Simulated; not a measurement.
Data:

CdO (rock salt, Fm-3m), a = b = c = 4.691 Å, α = β = γ = 90.00°; the cell used has 2 atoms.

This is the PBEsol-relaxed structure.

All from plane-wave PAW PBEsol, unless another level is named. Estimate the electronic character.

metallic (no gap).

Predict the density of states at the Fermi level.

0.05 states/eV per atom (mean over ±0.08 eV).

Next, the formation energy from the elements (no fitted shifts)?

-1.03 eV/atom.

And the gap with spin–orbit coupling?

none (metallic).

The PBEsol relaxation kept the symmetry of its start. The measured gap is 0.84 eV (lower of two indirect gaps; 0 K or low temperature; 100 K; as given in E. Menéndez-Proupin, G. Gutiérrez, E. Palmero et al., Physical Review B (2004), arXiv:cond-mat/0405700), which this level misses. The references are the lowest solids computed at this level, not always the standard phases (solids in place of the gases). Spin–orbit coupling is left out wherever it is not named.

Potentials: the earlier of the program's two PAW sets. The files were generated under PBE; for other functionals the program regenerates the frozen cores, and for LDA and PBEsol the local potential too.
